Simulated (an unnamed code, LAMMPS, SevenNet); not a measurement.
# Ladder of methods for the bulk modulus B0 of rock-salt KI

Reference value: 12.7 GPa (measured, 4 K, zero-point motion not removed; as tabulated in Doll and Stoll (1998), arXiv:cond-mat/9801031).

Question: What do ionic model catlow1977, SevenNet-l3i5, LDA, PBE, r²SCAN, B3LYP (VWN-RPA form), Hartree–Fock give, and how far is each from the reference?

Answer: 
```csv
level (code),value (GPa),cell (Å³/atom),difference (%)
"ionic model catlow1977 (shell model, LAMMPS)",14.7,41.88,+15.7
SevenNet-l3i5,10.4,46.51,-18.1
LDA (unnamed code),16.0,39.61,+26
PBE (unnamed code),10.6,46.31,-16.5
r²SCAN (unnamed code),12.4,44.60,-2.4
B3LYP (VWN-RPA form) (unnamed code),10.1,47.66,-20
Hartree–Fock (unnamed code),9.01,51.50,-29
```

Of the ranked levels r²SCAN (-2.4 %) comes nearest. Once the reference is moved by up to 5.3 % (a margin picked here for doubts on the reference and the settings, and for temperature and zero-point motion) and values within 1.7 % count as equal, the farthest can be Hartree–Fock (-29 %) or LDA (+26 %). Of the ranked levels only r²SCAN lands within 10 %.

The measured value isn't corrected to a static lattice, so vibrations enter the comparison.  Hartree–Fock: the cell is over a tenth larger than the published one, in the same rock-salt phase, since the method leaves out electron correlation and with it the dispersion attraction between the large ions. Each level is taken at its own relaxed cell. Cutoffs and k meshes differ between the levels. The unnamed code's density-functional and Hartree–Fock values are scalar-relativistic unless marked +SOC, with PAW data made under PBE.

Empirical potentials (ionic model catlow1977) are fitted to chosen data: where that held the value shown, agreement is built in, and what lay outside the fit can be far off. Machine-learned potentials (SevenNet-l3i5) are trained on DFT data: a solid inside that data is no test of them.

Differences are worked out from the printed values.

The unnamed code is an electronic-structure program.
